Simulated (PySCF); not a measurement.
# NSF3 (thiazyl trifluoride): levels of theory compared

We compute a comparison of 6 runs (CAM-B3LYP/def2-SVPD, PBE/def2-SVPD, PBE0/def2-SVPD, SVWN5/def2-SVPD, TPSS/def2-SVPD, r2SCAN/def2-SVPD) of NSF3 (thiazyl trifluoride). Input form: a Python script.

The calculation is run with PySCF 2.14.0.

1 further run of the same task is left out (set aside as unsound or not needed).

## (1) The molecule

NSF3: 5 atoms, total charge 0, spin state singlet. SMILES: `N#S(F)(F)F`. Geometry: relaxed at GFN2-xTB.

Bond lengths: N1–S2 1.414 Å, S2–F3 1.622 Å, S2–F4 1.623 Å, S2–F5 1.622 Å. Angles: N1–S2–F3 123.3°, N1–S2–F4 123.2°, N1–S2–F5 123.3°, F3–S2–F4 92.8°, F3–S2–F5 92.8°, F4–S2–F5 92.8°.

## (2) The energy at CAM-B3LYP/def2-SVPD (run 1)

The input, input.py:

```python
from pyscf import gto, dft

mol = gto.Mole()
mol.atom = '''
N       -0.358080      -0.004690       1.626160
S       -0.053300      -0.000320       0.245520
F        1.060160      -0.972240      -0.423820
F       -1.148560      -0.328830      -0.906480
F        0.499780       1.306070      -0.541380
'''
mol.verbose = 4
mol.basis = 'def2-svpd'
mol.max_memory = 1860
mol.build()

mf = dft.RKS(mol)
mf.xc = 'cam-b3lyp'
mf.conv_tol = 1e-10
mf.grids.level = 5
mf.kernel()
if not mf.converged:
    mf = mf.newton().run(mf.mo_coeff, mf.mo_occ)

energy = mf.e_tot
print('E = %.10f Eh' % energy)
```

Started as:

```sh
$ OMP_NUM_THREADS=1 python input.py
```

Standard output:

```text
PySCF version 2.14.0

[INPUT] num. atoms = 5
[INPUT] num. electrons = 50
[INPUT] charge = 0
[INPUT] spin (= nelec alpha-beta = 2S) = 0
[INPUT] symmetry False subgroup None
[INPUT] Mole.unit = angstrom
[INPUT] Symbol           X                Y                Z      unit          X                Y                Z       unit  Magmom
[INPUT]  1 N     -0.358080000000  -0.004690000000   1.626160000000 AA   -0.676673130684  -0.008862815524   3.072997034723 Bohr   0.0
[INPUT]  2 S     -0.053300000000  -0.000320000000   0.245520000000 AA   -0.100722402439  -0.000604712360   0.463965558103 Bohr   0.0
[INPUT]  3 F      1.060160000000  -0.972240000000  -0.423820000000 AA    2.003412048219  -1.837267327347  -0.800903726113 Bohr   0.0
[INPUT]  4 F     -1.148560000000  -0.328830000000  -0.906480000000 AA   -2.170463837630  -0.621398641541  -1.712998937396 Bohr   0.0
[INPUT]  5 F      0.499780000000   1.306070000000  -0.541380000000 AA    0.944447322535   2.468114599511  -1.023059929317 Bohr   0.0

nuclear repulsion = 274.929478075745
number of shells = 46
number of NR pGTOs = 174
number of NR cGTOs = 116
basis = def2-svpd
ecp = {}

******** <class 'pyscf.dft.rks.RKS'> ********
method = RKS
initial guess = minao
damping factor = 0
level_shift factor = 0
DIIS = <class 'pyscf.scf.diis.CDIIS'>
diis_start_cycle = 1
diis_space = 8
diis_damp = 0
SCF conv_tol = 1e-10
SCF conv_tol_grad = None
SCF max_cycles = 50
direct_scf = True
direct_scf_tol = 1e-13
XC library pyscf.dft.libxc version 7.0.0
    S. Lehtola, C. Steigemann, M. J.T. Oliveira, and M. A.L. Marques.,  SoftwareX 7, 1–5 (2018)
XC functionals = cam-b3lyp
    T. Yanai, D. P. Tew, and N. C. Handy.,  Chem. Phys. Lett. 393, 51 (2004)
radial grids:
    Treutler-Ahlrichs [JCP 102, 346 (1995); DOI:10.1063/1.469408] (M4) radial grids

becke partition: Becke, JCP 88, 2547 (1988); DOI:10.1063/1.454033
pruning grids: <function nwchem_prune>
grids dens level: 5
symmetrized grids: False
atomic radii adjust function: <function treutler_atomic_radii_adjust>
small_rho_cutoff = 0
Set gradient conv threshold to 1e-05
Initial guess from minao.
tot grids = 216800
init E= -752.832283120374
  HOMO = -0.365559269389805  LUMO = -0.0850457413011529  gap/eV = 7.63316
cycle= 1 E= -751.66051171272  delta_E= 1.17  |g|=    1  |ddm|= 2.77
  HOMO = -0.443084730712331  LUMO = -0.139239083325562  gap/eV = 8.26806
cycle= 2 E= -751.442481697669  delta_E= 0.218  |g|= 1.48  |ddm|= 2.21
  HOMO = -0.459424731161592  LUMO = -0.0786446730744701  gap/eV = 10.36155
cycle= 3 E= -751.852036128621  delta_E= -0.41  |g|= 0.237  |ddm|= 1.47
  HOMO = -0.432402297372957  LUMO = -0.0737043764327532  gap/eV = 9.76067
cycle= 4 E= -751.863409326947  delta_E= -0.0114  |g|= 0.0547  |ddm|= 0.225
  HOMO = -0.43055826412721  LUMO = -0.0648015912640747  gap/eV = 9.95275
cycle= 5 E= -751.863954419578  delta_E= -0.000545  |g|= 0.0114  |ddm|= 0.0528
  HOMO = -0.432928072269664  LUMO = -0.0667922513529065  gap/eV = 9.96306
cycle= 6 E= -751.863981059097  delta_E= -2.66e-05  |g|= 0.00135  |ddm|= 0.0117
  HOMO = -0.432734345282987  LUMO = -0.0666051702436592  gap/eV = 9.96288
cycle= 7 E= -751.863982485549  delta_E= -1.43e-06  |g|= 0.000374  |ddm|= 0.00514
  HOMO = -0.432792723618364  LUMO = -0.0666632759906096  gap/eV = 9.96289
cycle= 8 E= -751.8639826088  delta_E= -1.23e-07  |g|= 0.0002  |ddm|= 0.0016
  HOMO = -0.432785929940258  LUMO = -0.0666643944064651  gap/eV = 9.96267
cycle= 9 E= -751.863982617083  delta_E= -8.28e-09  |g|= 0.000112  |ddm|= 0.000313
  HOMO = -0.432782227653698  LUMO = -0.0666613243083503  gap/eV = 9.96266
cycle= 10 E= -751.863982619748  delta_E= -2.67e-09  |g|= 1.3e-05  |ddm|= 0.000162
  HOMO = -0.43278292469153  LUMO = -0.066660241307936  gap/eV = 9.96271
cycle= 11 E= -751.863982619803  delta_E= -5.41e-11  |g|= 4.86e-06  |ddm|= 3.43e-05
  HOMO = -0.432782715653698  LUMO = -0.0666609672862477  gap/eV = 9.96268
Extra cycle  E= -751.863982619795  delta_E= 7.5e-12  |g|= 6.54e-06  |ddm|= 9.21e-06
converged SCF energy = -751.863982619795
E = -751.8639826198 Eh
```

It took 94 s on 1 thread of Intel Xeon at 2.50GHz (Skylake/Cascade Lake), shared host; peak memory 0.63 GiB.

## (3) A single-point energy at PBE/def2-SVPD (run 2)

The input, run.py:

```python
# N#S(F)(F)F
from pyscf import gto, dft

molecule = gto.M(
    atom='''
N   -0.358080  -0.004690   1.626160
S   -0.053300  -0.000320   0.245520
F    1.060160  -0.972240  -0.423820
F   -1.148560  -0.328830  -0.906480
F    0.499780   1.306070  -0.541380
''',
    basis='def2-svpd',
    verbose=3,
    max_memory=1860,
)

myscf = dft.RKS(molecule)
myscf.xc = 'pbe'
myscf.conv_tol = 1e-10
myscf.grids.level = 5
myscf.kernel()
if not myscf.converged:
    myscf = myscf.newton().run(myscf.mo_coeff, myscf.mo_occ)

energy = myscf.e_tot
print('Final energy', energy)
```

Started as:

```sh
$ OMP_NUM_THREADS=1 python run.py
```

Standard output:

```text
converged SCF energy = -751.470853884441
Final energy -751.4708538844411
```

Run time: 87 s. Hardware: 1 thread of Intel Xeon at 2.50GHz (Skylake/Cascade Lake), shared host; peak memory 0.63 GiB.

Runs 3 to 5 aren't shown in full; the table further down has their settings and results.

## (4) The energy at r2SCAN/def2-SVPD (run 6)

The input, input.py:

```python
from pyscf import gto, dft

molecule = gto.M(
    atom='''
N     -0.676673    -0.008863     3.072997
S     -0.100722    -0.000605     0.463966
F      2.003412    -1.837267    -0.800904
F     -2.170464    -0.621399    -1.712999
F      0.944447     2.468115    -1.023060
''',
    max_memory=1860,
    unit='bohr',
    spin=0,
    charge=0,
    verbose=4,
    basis='def2-svpd',
)

calc0 = dft.RKS(molecule, xc='r2scan')
calc0.grids.level = 5
calc0.conv_tol = 1e-10
calc0.kernel()
if not calc0.converged:
    calc0 = calc0.newton().run(calc0.mo_coeff, calc0.mo_occ)

e_tot = calc0.e_tot
print('E(%s) = %.9f' % ('R2SCAN', e_tot))
```

Started as:

```sh
$ OMP_NUM_THREADS=1 python input.py
```

Standard output:

```text
PySCF version 2.14.0

[INPUT] num. atoms = 5
[INPUT] num. electrons = 50
[INPUT] charge = 0
[INPUT] spin (= nelec alpha-beta = 2S) = 0
[INPUT] symmetry False subgroup None
[INPUT] Mole.unit = bohr
[INPUT] Symbol           X                Y                Z      unit          X                Y                Z       unit  Magmom
[INPUT]  1 N     -0.358079930845  -0.004690097620   1.626159981626 AA   -0.676673000000  -0.008863000000   3.072997000000 Bohr   0.0
[INPUT]  2 S     -0.053299787038  -0.000320152213   0.245520233842 AA   -0.100722000000  -0.000605000000   0.463966000000 Bohr   0.0
[INPUT]  3 F      1.060159974484  -0.972239826775  -0.423820144935 AA    2.003412000000  -1.837267000000  -0.800904000000 Bohr   0.0
[INPUT]  4 F     -1.148560085922  -0.328830189688  -0.906480033129 AA   -2.170464000000  -0.621399000000  -1.712999000000 Bohr   0.0
[INPUT]  5 F      0.499779829322   1.306070211930  -0.541380037404 AA    0.944447000000   2.468115000000  -1.023060000000 Bohr   0.0

[... 65 lines left out ...]
converged SCF energy = -751.781302672205
E(R2SCAN) = -751.781302672
```

Wall time 97 s (1 thread of Intel Xeon at 2.50GHz (Skylake/Cascade Lake), shared host); peak memory 0.66 GiB.

## (5) Overview of the runs

| run | level | energy (Eh) | dipole moment (D) | HOMO energy (eV) | LUMO energy (eV) | wall time |
| --- | --- | --- | --- | --- | --- | --- |
| 1 | CAM-B3LYP/def2-SVPD | -751.863983 | 1.17 | -11.78 | -1.81 | 94 s |
| 2 | PBE/def2-SVPD | -751.470854 | 1.09 | -8.84 | -3.93 | 87 s |
| 3 | PBE0/def2-SVPD | -751.467996 | 1.14 | -10.34 | -2.84 | 62 s |
| 4 | SVWN5/def2-SVPD | -748.306170 | 1.09 | -9.08 | -4.25 | 42 s |
| 5 | TPSS/def2-SVPD | -752.013456 | 1.08 | -8.91 | -3.74 | 2.1 min |
| 6 | r2SCAN/def2-SVPD | -751.781303 | 1.15 | -9.19 | -3.67 | 97 s |

## (6) Outcome

| quantity | value |
| --- | --- |
| run 6: total energy | -751.78130 Eh |
| run 6: dipole moment | 1.15 D |
| run 6: HOMO energy | -9.19 eV |
| run 6: LUMO energy | -3.67 eV |
| run 6: HOMO–LUMO gap | 5.52 eV |

The dipole moment (its size) runs from 1.08 D (TPSS/def2-SVPD) to 1.17 D (CAM-B3LYP/def2-SVPD). The HOMO–LUMO gap runs from 4.84 eV (SVWN5/def2-SVPD) to 9.96 eV (CAM-B3LYP/def2-SVPD). Totals of different functionals can't be ranked against each other. All runs together took 8.5 min, the longest 2.1 min.
